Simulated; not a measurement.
**C₃H₅FO: one molecule under many settings**

How do the results and run time of C₃H₅FO respond when the settings are drawn wide?

Program: an electronic-structure code, Gaussian basis. Level of theory: the settings change from run to run. These are calculated values, not measurements.

**1. The molecule**

The geometry comes from an earlier relaxation with PBE0-D4 in a triple-zeta def2 set; it is a stationary point, not always the lowest conformer.

10 atoms, charge 0, spin multiplicity 1.

Atoms are counted from 1 here; the program's logs count them from 0.

Bond lengths: C1–C2 1.493 Å, C1–H6 1.091 Å, C1–H7 1.093 Å, C1–H8 1.092 Å, C2–O3 1.446 Å, C2–C4 1.451 Å, C2–H9 1.088 Å, O3–C4 1.376 Å, C4–F5 1.353 Å, C4–H10 1.088 Å. Angles: C2–C1–H6 111.0°, C2–C1–H7 110.2°, C2–C1–H8 110.5°, H6–C1–H7 108.7°, H6–C1–H8 108.3°, H7–C1–H8 108.0°, C1–C2–O3 116.8°, C1–C2–C4 123.5°, C1–C2–H9 116.9°, O3–C2–C4 56.7°, O3–C2–H9 112.4°, C4–C2–H9 115.5°, C2–O3–C4 61.8°, C2–C4–O3 61.5°, C2–C4–F5 119.6°, C2–C4–H10 123.9°, O3–C4–F5 115.4°, O3–C4–H10 117.3° and more.

**2. PBE0-DH/6-31G***

The input, in.yaml:

```yaml
crystal:
  periodic: [false, false, false]
  atoms:
    - {symbol: C, position_ang: [-0.538811, 0.626896, 0.981929]}
    - {symbol: C, position_ang: [0.480001, -0.089733, 0.158947]}
    - {symbol: O, position_ang: [0.873876, 0.536641, -1.083833]}
    - {symbol: C, position_ang: [0.198524, -0.660211, -1.145181]}
    - {symbol: F, position_ang: [0.923664, -1.714864, -1.582886]}
    - {symbol: H, position_ang: [-1.366860, 0.976277, 0.363179]}
    - {symbol: H, position_ang: [-0.934047, -0.036895, 1.754746]}
    - {symbol: H, position_ang: [-0.091821, 1.492545, 1.476084]}
    - {symbol: H, position_ang: [1.323874, -0.526336, 0.689853]}
    - {symbol: H, position_ang: [-0.785202, -0.655518, -1.609837]}
basis:
  gaussian: {orbitals: "6-31G*"}
hamiltonian: {xc: {name: PBE0-DH}}
```

Command:

```
> dft run in.yaml --threads 4 --pin off --events-out ev --progress --plain --max-ram 10444MiB
```

Standard output:

```text
Functional definition: PBE0-DH
  name "PBE0-DH"
  cite "Brémond & Adamo, J. Chem. Phys. 135, 024106 (2011) doi:10.1063/1.3604569"
  cite "Perdew, Burke & Ernzerhof, Phys. Rev. Lett. 77, 3865 (1996) doi:10.1103/PhysRevLett.77.3865"
  parameter a = 1/2
  parameter c = 1/8
  exchange = (1 - a)*pbe_x + a*exact_x
  correlation = (1 - c)*pbe_c + c*(mp2_os + mp2_ss)
845 factors; integrals over basis functions are off by at most 8.5e-4 eV
mean field evaluation 1: about -7939.5622 eV, gradient 3.7e1 eV
mean field evaluation 2: about -7940.1251 eV, gradient 3.7e1 eV
mean field evaluation 4: about -7942.6878 eV, gradient 5.3e0 eV
mean field evaluation 8: about -7942.7475 eV, gradient 4.8e-1 eV
mean field evaluation 16: about -7942.7479 eV, gradient 4.3e-5 eV
mean field -7942.74793782 eV, -291.8906029270 hartree, gradient 8.2e-6 eV, S^2 0.000000; 0 other end points of the search recorded, 0 dependent functions left out
5 core orbitals not correlated: weight in the atoms' cores, before any rotation towards them, 1.000 or more for the frozen orbitals, at most 0.000 for the correlated occupied ones
reference -7942.74794612 eV, -291.8906032319 hartree; 15, 15 occupied and 65, 65 virtual orbitals, 845 factors
second order -24.68057105 eV of doubles, -0.00000000 eV of singles
Total energy: -7945.83301750 eV, -292.0039775141 hartree
```

Wall time 0.9 s (4 threads of Arm Neoverse V2, shared host).

**3. wB97X-V/def2-SVP**

Set apart from the defaults: high accuracy.

Edit in.yaml of step 2 so:

```diff
@@ -14,3 +14,5 @@
 basis:
-  gaussian: {orbitals: "6-31G*"}
-hamiltonian: {xc: {name: PBE0-DH}}
+  gaussian: {orbitals: def2-SVP}
+hamiltonian: {xc: {name: wB97X-V}}
+accuracy: high
+output: {forces: true}
```

The command is unchanged.

Standard output:

```text
Functional definition: wB97X-V
  name "wB97X-V"
  cite "Mardirossian & Head-Gordon, Phys. Chem. Chem. Phys. 16, 9904 (2014) doi:10.1039/C3CP54374A"
  cite "Becke, J. Chem. Phys. 107, 8554 (1997) doi:10.1063/1.475007"
  cite "Vydrov & Van Voorhis, J. Chem. Phys. 133, 244103 (2010) doi:10.1063/1.3521275"
  parameter omega = 0.3/bohr
  parameter cx = 0.167
  parameter cx1 = 0.603
  parameter cx2 = 1.194
  parameter css0 = 0.556
  parameter css1 = -0.257
  parameter cos0 = 1.219
  parameter cos1 = -1.850
  parameter b = 6.0
  parameter c = 0.01
  exchange = spin_sum(e_x_unif_sr(omega)*poly(b97_u_x, 1 - cx, cx1, cx2)) + cx*exact_x_sr(omega) + exact_x_lr(omega)
  correlation = spin_sum(e_c_pw_same_spin*poly(b97_u_same, css0, css1))
      + integral(e_c_pw_opposite_spin*poly(b97_u_opposite, cos0, cos1)) + vv10(b, c)
2289 factors; integrals over basis functions are off by at most 3.4e-9 eV
346 factors; integrals over basis functions are off by at most 2.2e-9 eV
mean field evaluation 1: about -7943.9782 eV, gradient 3.7e1 eV
mean field evaluation 2: about -7944.7755 eV, gradient 3.4e1 eV
mean field evaluation 4: about -7946.7243 eV, gradient 1.7e0 eV
mean field evaluation 8: about -7946.9281 eV, gradient 1.1e-1 eV
mean field evaluation 16: about -7946.9282 eV, gradient 6.4e-5 eV
mean field -7946.92816169 eV, -292.0442233206 hartree, gradient 2.6e-8 eV, S^2 0.000000; 0 other end points of the search recorded, 0 dependent functions left out
the calculation of the forces begins
reference -7946.92816155 eV, -292.0442233155 hartree; 20, 20 occupied and 75, 75 virtual orbitals, 2289 factors
Total energy: -7946.92816155 eV, -292.0442233155 hartree
Atom 0 at    -0.538811     0.626896     0.981929 Å, force    -0.004985    -0.004832     0.032498 eV/Å
Atom 1 at     0.480001    -0.089733     0.158947 Å, force     0.060792     0.134606    -0.211609 eV/Å
Atom 2 at     0.873876     0.536641    -1.083833 Å, force    -0.076519    -0.030976     0.102134 eV/Å
Atom 3 at     0.198524    -0.660211    -1.145181 Å, force     0.358100    -0.073261    -0.175653 eV/Å
Atom 4 at     0.923664    -1.714864    -1.582886 Å, force     0.020733    -0.043258     0.026369 eV/Å
Atom 5 at    -1.366860     0.976277     0.363179 Å, force    -0.256733     0.119068    -0.198286 eV/Å
Atom 6 at    -0.934047    -0.036895     1.754746 Å, force    -0.128885    -0.194791     0.239085 eV/Å
Atom 7 at    -0.091821     1.492545     1.476084 Å, force     0.133879     0.266723     0.139719 eV/Å
Atom 8 at     1.323874    -0.526336     0.689853 Å, force     0.305092    -0.177777     0.207325 eV/Å
Atom 9 at    -0.785202    -0.655518    -1.609837 Å, force    -0.411475     0.004498    -0.161582 eV/Å
Dipole moment:    -0.370690     0.002712     0.379175 e Å
```

Wall time 17 s (4 threads of Arm Neoverse V2, shared host); peak memory 0.54 GiB.

Largest force 0.442 eV/Å, dipole 2.55 D.

**4. wB97/def2-mTZVP**

Options: coordinates scaled by 1.12.

The input, in.yaml:

```yaml
crystal:
  periodic: [false, false, false]
  atoms:
    - {symbol: C, position_ang: [-0.603468, 0.702123, 1.099761]}
    - {symbol: C, position_ang: [0.537601, -0.100501, 0.178021]}
    - {symbol: O, position_ang: [0.978742, 0.601038, -1.213893]}
    - {symbol: C, position_ang: [0.222347, -0.739436, -1.282603]}
    - {symbol: F, position_ang: [1.034504, -1.920648, -1.772832]}
    - {symbol: H, position_ang: [-1.530883, 1.093430, 0.406760]}
    - {symbol: H, position_ang: [-1.046133, -0.041323, 1.965316]}
    - {symbol: H, position_ang: [-0.102839, 1.671651, 1.653214]}
    - {symbol: H, position_ang: [1.482739, -0.589496, 0.772635]}
    - {symbol: H, position_ang: [-0.879426, -0.734180, -1.803017]}
basis:
  gaussian: {orbitals: def2-mTZVP}
hamiltonian: {xc: {name: wB97}}
output: {forces: true}
```

Same command.

Standard output:

```text
Functional definition: wB97
  name "wB97"
  cite "Chai & Head-Gordon, J. Chem. Phys. 128, 084106 (2008) doi:10.1063/1.2834918"
  cite "Becke, J. Chem. Phys. 107, 8554 (1997) doi:10.1063/1.475007"
  parameter omega = 0.4/bohr
  parameter cx1 = 1.13116
  parameter cx2 = -2.74915
  parameter cx3 = 12.0900
  parameter cx4 = -5.71642
  parameter css1 = -2.55352
  parameter css2 = 11.8926
  parameter css3 = -26.9452
  parameter css4 = 17.0927
  parameter cos1 = 3.99051
  parameter cos2 = -17.0066
  parameter cos3 = 1.07292
  parameter cos4 = 8.88211
  # The coefficients of nought are those of the uniform gas.
  exchange = spin_sum(e_x_unif_sr(omega)*poly(b97_u_x, 1, cx1, cx2, cx3, cx4)) + exact_x_lr(omega)
  correlation = spin_sum(e_c_pw_same_spin*poly(b97_u_same, 1, css1, css2, css3, css4))
      + integral(e_c_pw_opposite_spin*poly(b97_u_opposite, 1, cos1, cos2, cos3, cos4))
1067 factors; their error is unknown
363 factors; integrals over basis functions are off by at most 1.8e-5 eV
mean field evaluation 1: about -7949.8539 eV, gradient 4.7e1 eV
mean field evaluation 2: about -7947.9415 eV, gradient 6.2e1 eV
mean field evaluation 4: about -7953.9422 eV, gradient 3.4e0 eV
mean field evaluation 8: about -7953.9670 eV, gradient 7.3e-2 eV
mean field evaluation 16: about -7953.9116 eV, gradient 1.7e-4 eV
mean field -7953.91160571 eV, -292.3008601548 hartree, gradient 7.1e-5 eV, S^2 0.000000; 0 other end points of the search recorded, 0 dependent functions left out
the calculation of the forces begins
reference -7953.91159617 eV, -292.3008598044 hartree; 20, 20 occupied and 95, 95 virtual orbitals, 1067 factors
Total energy: -7953.91159617 eV, -292.3008598044 hartree
Atom 0 at    -0.603468     0.702123     1.099761 Å, force    -0.006748     0.039347    -0.168762 eV/Å
Atom 1 at     0.537601    -0.100501     0.178021 Å, force     0.194691    -0.258909    -2.486392 eV/Å
Atom 2 at     0.978742     0.601038    -1.213893 Å, force    -2.711314    -4.760859     2.378985 eV/Å
Atom 3 at     0.222347    -0.739436    -1.282603 Å, force     1.367215     2.193775     1.473045 eV/Å
Atom 4 at     1.034504    -1.920648    -1.772832 Å, force    -2.117214     3.299062     1.412624 eV/Å
Atom 5 at    -1.530883     1.093430     0.406760 Å, force     2.539025    -1.089161     1.751681 eV/Å
Atom 6 at    -1.046133    -0.041323     1.965316 Å, force     1.263614     1.864497    -2.366383 eV/Å
Atom 7 at    -0.102839     1.671651     1.653214 Å, force    -1.211676    -2.631264    -1.566670 eV/Å
Atom 8 at     1.482739    -0.589496     0.772635 Å, force    -2.518904     1.418442    -1.736058 eV/Å
Atom 9 at    -0.879426    -0.734180    -1.803017 Å, force     3.201311    -0.074931     1.307929 eV/Å
Dipole moment:    -0.495801     0.092930     0.525858 e Å
```

It took 2 s on 4 threads of Arm Neoverse V2, shared host.

Largest force 5.973 eV/Å, dipole 3.50 D.

**5. B3LYP5/ANO-RCC-VTZP**

This run has multiplicity 3, atoms shaken by 0.03 Å, finite nuclei.

The input, in.yaml:

```yaml
crystal:
  periodic: [false, false, false]
  atoms:
    - {symbol: C, position_ang: [-0.516745, 0.576318, 0.983831]}
    - {symbol: C, position_ang: [0.485701, -0.042530, 0.165967]}
    - {symbol: O, position_ang: [0.875311, 0.526274, -1.070413]}
    - {symbol: C, position_ang: [0.224959, -0.656026, -1.194480]}
    - {symbol: F, position_ang: [0.885697, -1.701449, -1.611417]}
    - {symbol: H, position_ang: [-1.384488, 0.945345, 0.357030]}
    - {symbol: H, position_ang: [-0.894038, -0.067940, 1.756167]}
    - {symbol: H, position_ang: [-0.088543, 1.469931, 1.492252]}
    - {symbol: H, position_ang: [1.329919, -0.530801, 0.747292]}
    - {symbol: H, position_ang: [-0.781504, -0.670869, -1.614654]}
basis:
  gaussian: {orbitals: ANO-RCC-VTZP, nuclear_model: gaussian}
magnetization: {spin_polarized: true, initial_magnetization: 2}
hamiltonian: {xc: {name: B3LYP5}}
output: {forces: true}
```

The command is unchanged.

Standard output:

```text
Functional definition: B3LYP5
  name "B3LYP5"
  cite "Stephens, Devlin, Chabalowski & Frisch, J. Phys. Chem. 98, 11623 (1994) doi:10.1021/j100096a001"
  cite "Becke, Phys. Rev. A 38, 3098 (1988) doi:10.1103/PhysRevA.38.3098"
  cite "Lee, Yang & Parr, Phys. Rev. B 37, 785 (1988) doi:10.1103/PhysRevB.37.785"
  cite "Vosko, Wilk & Nusair, Can. J. Phys. 58, 1200 (1980) doi:10.1139/p80-159"
  parameter a0 = 0.2
  parameter ax = 0.72
  parameter ac = 0.81
  exchange = (1 - a0 - ax)*slater_x + ax*b88_x + a0*exact_x
  correlation = (1 - ac)*vwn5_c + ac*lyp_c
1353 factors; their error is unknown
mean field evaluation 1: about -7943.0593 eV, gradient 4.6e1 eV
mean field evaluation 2: about -7923.1673 eV, gradient 8.0e1 eV
mean field evaluation 4: about -7952.0324 eV, gradient 1.2e1 eV
mean field evaluation 8: about -7952.6239 eV, gradient 1.3e0 eV
mean field evaluation 16: about -7952.6552 eV, gradient 1.4e-1 eV
mean field evaluation 32: about -7952.6557 eV, gradient 2.8e-4 eV
mean field evaluation 64: about -7952.5173 eV, gradient 1.0e0 eV
mean field -7952.65568081 eV, -292.2547057663 hartree, gradient 4.8e-7 eV, S^2 2.003201; 10 other end points of the search recorded, 0 dependent functions left out
the calculation of the forces begins
reference -7952.65590519 eV, -292.2547140121 hartree; 21, 19 occupied and 199, 201 virtual orbitals, 1353 factors
Total energy: -7952.65590519 eV, -292.2547140121 hartree
Relativity: scalar
Atom 0 at    -0.516745     0.576318     0.983831 Å, force    -2.407881     0.374232    -1.448903 eV/Å
Atom 1 at     0.485701    -0.042530     0.165967 Å, force     2.382513     0.768831     4.663141 eV/Å
Atom 2 at     0.875311     0.526274    -1.070413 Å, force     0.089920    -0.645764    -0.563145 eV/Å
Atom 3 at     0.224959    -0.656026    -1.194480 Å, force    -0.464496    -0.627083    -4.010820 eV/Å
Atom 4 at     0.885697    -1.701449    -1.611417 Å, force     0.497307     0.105582     0.401804 eV/Å
Atom 5 at    -1.384488     0.945345     0.357030 Å, force     0.783550    -0.130055     0.700692 eV/Å
Atom 6 at    -0.894038    -0.067940     1.756167 Å, force     0.036842    -0.382889     0.453793 eV/Å
Atom 7 at    -0.088543     1.469931     1.492252 Å, force     0.483057     0.280325     0.122812 eV/Å
Atom 8 at     1.329919    -0.530801     0.747292 Å, force    -0.880780     0.197711    -0.903064 eV/Å
Atom 9 at    -0.781504    -0.670869    -1.614654 Å, force    -0.520033     0.059110     0.583689 eV/Å
Dipole moment:     0.312072     0.128448    -0.282861 e Å
```

Run time: 30 s. Hardware: 4 threads of Arm Neoverse V2, shared host; peak memory 1.3 GiB.

Largest force 5.293 eV/Å, dipole 2.12 D, ⟨S²⟩ 2.003.

**6. B97/ANO-RCC-VTZP**

Set apart from the defaults: charge -1, multiplicity 2, atoms shaken by 0.15 Å, a grid of angular degree 47, a point charge of 2.00 e beside it.

The input, in.yaml:

```yaml
crystal:
  periodic: [false, false, false]
  atoms:
    - {symbol: C, position_ang: [-0.577777, 0.535957, 1.073003]}
    - {symbol: C, position_ang: [0.547614, 0.111543, 0.207879]}
    - {symbol: O, position_ang: [0.744759, 0.464190, -1.193651]}
    - {symbol: C, position_ang: [0.064509, -0.499379, -1.037378]}
    - {symbol: F, position_ang: [0.850100, -1.804465, -1.443783]}
    - {symbol: H, position_ang: [-1.335656, 0.775525, 0.294487]}
    - {symbol: H, position_ang: [-1.157624, 0.196619, 1.784286]}
    - {symbol: H, position_ang: [-0.013193, 1.304340, 1.492528]}
    - {symbol: H, position_ang: [1.380954, -0.324373, 0.826657]}
    - {symbol: H, position_ang: [-0.782190, -0.790705, -1.622814]}
basis:
  gaussian: {orbitals: ANO-RCC-VTZP, final_grid: {core_spheres: 20, valence_spheres: 16, degree: 47}, point_charges: [{charge: 2.00, position_ang: [5.239, -0.073, 0.334]}]}
total_charge: -1
magnetization: {spin_polarized: true, initial_magnetization: 1}
hamiltonian: {xc: {name: B97}}
output: {forces: true}
```

The command is unchanged.

Standard output:

```text
Functional definition: B97
  name "B97"
  cite "Becke, J. Chem. Phys. 107, 8554 (1997) doi:10.1063/1.475007"
  parameter cx = 0.1943
  parameter cx0 = 0.8094
  parameter cx1 = 0.5073
  parameter cx2 = 0.7481
  parameter css0 = 0.1737
  parameter css1 = 2.3487
  parameter css2 = -2.4868
  parameter cos0 = 0.9454
  parameter cos1 = 0.7471
  parameter cos2 = -4.5961
  exchange = spin_sum(e_x_unif_s*poly(b97_u_x, cx0, cx1, cx2)) + cx*exact_x
  correlation = spin_sum(e_c_pw_same_spin*poly(b97_u_same, css0, css1, css2))
      + integral(e_c_pw_opposite_spin*poly(b97_u_opposite, cos0, cos1, cos2))
1353 factors; their error is unknown
mean field evaluation 1: about -7962.4966 eV, gradient 2.8e1 eV
mean field evaluation 2: about -7961.0059 eV, gradient 3.2e1 eV
mean field evaluation 4: about -7966.0586 eV, gradient 2.9e0 eV
mean field evaluation 8: about -7966.0914 eV, gradient 8.4e-2 eV
mean field evaluation 16: about -7966.0791 eV, gradient 3.8e-4 eV
a density is far from that of the atoms, so the factors are made again for it
1335 factors; integrals over basis functions are off by at most 8.0e-4 eV
mean field -7966.07884003 eV, -292.7479977688 hartree, gradient 4.0e-5 eV, S^2 0.750111; 0 other end points of the search recorded, 0 dependent functions left out
the calculation of the forces begins
reference -7966.07890944 eV, -292.7480003196 hartree; 21, 20 occupied and 199, 200 virtual orbitals, 1335 factors
Total energy: -7966.07890944 eV, -292.7480003196 hartree
Relativity: scalar
Atom 0 at    -0.577777     0.535957     1.073003 Å, force     1.759248     4.490223    -5.619374 eV/Å
Atom 1 at     0.547614     0.111543     0.207879 Å, force    -0.403811    -5.762869     1.642104 eV/Å
Atom 2 at     0.744759     0.464190    -1.193651 Å, force     4.799071     9.701231    -0.800527 eV/Å
Atom 3 at     0.064509    -0.499379    -1.037378 Å, force    -1.217934   -10.934162     0.132244 eV/Å
Atom 4 at     0.850100    -1.804465    -1.443783 Å, force    -0.424411     1.121236     0.673637 eV/Å
Atom 5 at    -1.335656     0.775525     0.294487 Å, force    -0.023828     1.347637     0.843097 eV/Å
Atom 6 at    -1.157624     0.196619     1.784286 Å, force    -1.459880    -4.122865     3.653421 eV/Å
Atom 7 at    -0.013193     1.304340     1.492528 Å, force    -0.503781     2.714744     1.295397 eV/Å
Atom 8 at     1.380954    -0.324373     0.826657 Å, force     1.358410     1.331806    -2.601651 eV/Å
Atom 9 at    -0.782190    -0.790705    -1.622814 Å, force    -1.156181     0.478532     0.429257 eV/Å
Dipole moment:    -3.028150     0.703294    -1.044977 e Å
```

It took 25 s on 4 threads of Arm Neoverse V2, shared host; peak memory 0.85 GiB.

Largest force 11.003 eV/Å, ⟨S²⟩ 0.750.

**7. RPA/def2-mTZVP**

Options: charge +1, multiplicity 2.

The input, in.yaml:

```yaml
crystal:
  periodic: [false, false, false]
  atoms:
    - {symbol: C, position_ang: [-0.538811, 0.626896, 0.981929]}
    - {symbol: C, position_ang: [0.480001, -0.089733, 0.158947]}
    - {symbol: O, position_ang: [0.873876, 0.536641, -1.083833]}
    - {symbol: C, position_ang: [0.198524, -0.660211, -1.145181]}
    - {symbol: F, position_ang: [0.923664, -1.714864, -1.582886]}
    - {symbol: H, position_ang: [-1.366860, 0.976277, 0.363179]}
    - {symbol: H, position_ang: [-0.934047, -0.036895, 1.754746]}
    - {symbol: H, position_ang: [-0.091821, 1.492545, 1.476084]}
    - {symbol: H, position_ang: [1.323874, -0.526336, 0.689853]}
    - {symbol: H, position_ang: [-0.785202, -0.655518, -1.609837]}
basis:
  gaussian: {orbitals: def2-mTZVP}
total_charge: 1
magnetization: {spin_polarized: true, initial_magnetization: 1}
hamiltonian: {xc: {name: PBE0}}
correlation: {method: rpa}
```

Same command.

Standard output:

```text
Functional definition: PBE0
  name "PBE0"
  cite "Adamo & Barone, J. Chem. Phys. 110, 6158 (1999) doi:10.1063/1.478522"
  cite "Perdew, Burke & Ernzerhof, Phys. Rev. Lett. 77, 3865 (1996) doi:10.1103/PhysRevLett.77.3865"
  parent pbe
  parameter a = 0.25
  parameter kappa = 0.804
  parameter beta = 0.06672455060314922
  exchange = (1 - a)*pbe_x(kappa = kappa, mu = beta*pi^2/3) + a*exact_x
  correlation = pbe_c(beta = beta)
1065 factors; integrals over basis functions are off by at most 9.8e-4 eV
mean field evaluation 1: about -7930.2450 eV, gradient 4.7e1 eV
mean field evaluation 2: about -7930.2791 eV, gradient 4.7e1 eV
mean field evaluation 4: about -7937.1122 eV, gradient 2.0e1 eV
mean field evaluation 8: about -7938.6384 eV, gradient 8.2e-1 eV
mean field evaluation 16: about -7938.6917 eV, gradient 1.2e-1 eV
mean field evaluation 32: about -7938.6921 eV, gradient 2.8e-5 eV
mean field -7938.69214571 eV, -291.7415553159 hartree, gradient 5.0e-6 eV, S^2 0.755124; 3 other end points of the search recorded, 0 dependent functions left out
5 core orbitals not correlated: weight in the atoms' cores, before any rotation towards them, 1.000 or more for the frozen orbitals, at most 0.000 for the correlated occupied ones
reference -7903.45576714 eV, -290.4466422876 hartree; 15, 14 occupied and 95, 96 virtual orbitals, 1065 factors
Total energy: -7933.53076703 eV, -291.5518781480 hartree
```

Wall time 4.6 s (4 threads of Arm Neoverse V2, shared host).

⟨S²⟩ 0.755.

(Part 1 of 2 ends here.)
